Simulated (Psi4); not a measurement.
**S2O (Disulfur monoxide) at wB97M-V/def2-TZVP**

Aim: the vertical ionisation energy of S2O (Disulfur monoxide) at wB97M-V/def2-TZVP, from 2 runs. 

The results are computed with Psi4 1.11.

1 further run of the same task is left out (set aside as unsound or not needed).

**The experiment to reproduce.**

From NIST CCCBDB, for the gas: dipole moment 1.47 D.

The runs below are set against these values where they give the same quantity.

**1. The structure to begin with**

The species is S2O (3 atoms), meant as a singlet with charge 0. SMILES: `O=S=S`. The shape is that of a PBE0-D4/def2-TZVP optimisation.

Bond lengths: O1–S2 1.453 Å, S2–S3 1.880 Å. Angles: O1–S2–S3 117.8°.

**2. A single-point energy at wB97M-V/def2-TZVP**

Input file os2_ase.py:

```python
import numpy as np
from ase.calculators.psi4 import Psi4
from ase import Atoms

mol = Atoms(['O', 'S', 'S'], positions=[
    [0.451630, 1.204020, 0.493170],
    [0.529120, -0.205510, 0.148940],
    [-0.980740, -0.998510, -0.642110],
])
calc = Psi4(atoms=mol, method='wb97m-v', basis='def2-TZVP', memory='1600MB', num_threads=1, charge=0, multiplicity=1, label='os2')
calc.psi4.set_options({'puream': True, 'e_convergence': 1e-09, 'd_convergence': 1e-08, 'scf_type': 'pk', 'dft_radial_points': 99, 'dft_spherical_points': 590})
mol.calc = calc

print(f'energy: {mol.get_potential_energy():.6f} eV')
```

Started as:

```bash
$ python os2_ase.py
```

os2.dat:

```text
[...]
  Running in c1 symmetry.
[...]
  Nuclear repulsion =  142.341724241183584
[...]
  Multiplicity = 1
[...]
  Nalpha       = 20
  Nbeta        = 20
[...]
    Number of basis functions: 105
[...]
   @RKS iter   1:  -871.44201092109608   -3.53193e-02   6.24578e-03 ADIIS/DIIS
[...]
   @RKS iter  14:  -871.58517646891767    0.00000e+00   2.96034e-09 DIIS
[...]
    Orbital Energies [Eh]
    ---------------------
    Doubly Occupied:
       1A    -89.344929     2A    -89.216842     3A    -19.374729
       4A     -8.258057     5A     -8.146436     6A     -6.167674
       7A     -6.166004     8A     -6.161843     9A     -6.054958
      10A     -6.054174    11A     -6.048384    12A     -1.218965
      13A     -0.943185    14A     -0.720143    15A     -0.567383
      16A     -0.565091    17A     -0.563671    18A     -0.407290
      19A     -0.403412    20A     -0.377457
[...]
  @RKS Final Energy:  -871.58517646891767
   => Energetics <=
    Nuclear Repulsion Energy =            142.3417242411835844
    One-Electron Energy =               -1485.5880852198010871
    Two-Electron Energy =                 517.4099125537733244
    DFT Exchange-Correlation Energy =     -45.9140305429773079
    Empirical Dispersion Energy =           0.0000000000000000
    VV10 Nonlocal Energy =                  0.1653024989038804
    Total Energy =                       -871.5851764689176662
[...]
 Multipole Moments:
 ------------------------------------------------------------------------------------
     Multipole            Electronic (a.u.)      Nuclear  (a.u.)        Total (a.u.)
 ------------------------------------------------------------------------------------
 L = 1.  Multiply by 2.5417464519 to convert [e a0] to [Debye]
 Dipole X            :          0.1856632           -0.0045502            0.1811131
 Dipole Y            :         -0.5815434           -0.0121305           -0.5936740
 Dipole Z            :         -0.0829194           -0.0049687           -0.0878881
 Magnitude           :                                                    0.6268772
[...]
```

The script printed:

```text
energy: -23717.040690 eV
```

It took 27 s on 1 thread of Intel Xeon 6975P-C (Granite Rapids), shared host; peak memory 0.78 GiB.

**3. The doublet cation**

Input file os2.dat:

```
memory 1600 mb

molecule {
  1 2
  O
  S 1 1.453022
  S 2 1.87997 1 117.77776
  units angstrom
  symmetry c1
}

set globals {
  reference uks
  puream true
  e_convergence 1e-09
  d_convergence 1e-08
  scf_type pk
  dft_radial_points 99
  dft_spherical_points 590
  maxiter 100
}

e = energy("wb97m-v/def2-TZVP")
```

Started as:

```bash
$ psi4 os2.dat os2.out -n 1
```

os2.out:

```text
[...]
  Running in c1 symmetry.
[...]
  Nuclear repulsion =  142.341725159711871
[...]
  Multiplicity = 2
[...]
  Nalpha       = 20
  Nbeta        = 19
[...]
    Number of basis functions: 105
[...]
   @UKS iter   1:  -871.02338183701340    3.83310e-01   6.06117e-03 ADIIS/DIIS
[...]
   @UKS iter  22:  -871.19765230097187   -7.61702e-12   6.16462e-09 DIIS
[...]
   @S^2 Observed:                7.632382144E-01
[...]
    Orbital Energies [Eh]
    ---------------------
    Alpha Occupied:
       1A    -89.622085     2A    -89.553642     3A    -19.653872
       4A     -8.536177     5A     -8.478500     6A     -6.445293
       7A     -6.444030     8A     -6.440097     9A     -6.394709
      10A     -6.383793    11A     -6.381817    12A     -1.486149
      13A     -1.245345    14A     -1.003844    15A     -0.843854
      16A     -0.831628    17A     -0.822548    18A     -0.699033
      19A     -0.685064    20A     -0.671332
    Alpha Virtual:
      21A     -0.323227    22A     -0.179783    23A     -0.152348
      24A      0.005327    25A      0.031751    26A      0.039425
[...]
  @UKS Final Energy:  -871.19765230097187
   => Energetics <=
    Nuclear Repulsion Energy =            142.3417251597118707
    One-Electron Energy =               -1474.0145493886552686
    Two-Electron Energy =                 506.0589063178110223
    DFT Exchange-Correlation Energy =     -45.7465348357498556
    Empirical Dispersion Energy =           0.0000000000000000
    VV10 Nonlocal Energy =                  0.1628004459102644
    Total Energy =                       -871.1976523009718676
[...]
 Multipole Moments:
 ------------------------------------------------------------------------------------
     Multipole            Electronic (a.u.)      Nuclear  (a.u.)        Total (a.u.)
 ------------------------------------------------------------------------------------
 L = 1.  Multiply by 2.5417464519 to convert [e a0] to [Debye]
 Dipole X            :          0.3393386            0.0055860            0.3449246
 Dipole Y            :         -0.9992164           -0.0127019           -1.0119184
 Dipole Z            :          0.0000000            0.0000000            0.0000000
 Magnitude           :                                                    1.0690892
[...]
```

It took 50 s on 1 thread of Intel Xeon 6975P-C (Granite Rapids), shared host; peak memory 0.77 GiB.

**4. What came out**

At wB97M-V/def2-TZVP:

| quantity | value |
| --- | --- |
| singlet S2O: total energy | -871.58518 Eh |
| singlet S2O: dipole moment | 1.59 D |
| singlet S2O: HOMO energy | -10.27 eV |
| singlet S2O: LUMO energy | -1.73 eV |
| singlet S2O: HOMO–LUMO gap | 8.54 eV |
| doublet cation: total energy | -871.19765 Eh |
| doublet cation: HOMO energy (highest over α and β) | -18.19 eV |
| doublet cation: LUMO energy (lowest over α and β) | -10.76 eV |
| doublet cation: ⟨S²⟩ | 0.763 |
| vertical ionisation energy (to the doublet cation) | 10.545 eV |

What this shows: Removing an electron at fixed nuclei costs 10.55 eV (243 kcal/mol). The negative HOMO energy of the first species, 10.27 eV, lies 0.27 eV below that difference. At wB97M-V/def2-TZVP: Experiment gives 1.47 D for the dipole moment (NIST CCCBDB), so the computed value is 0.12 D (8 %) too high.
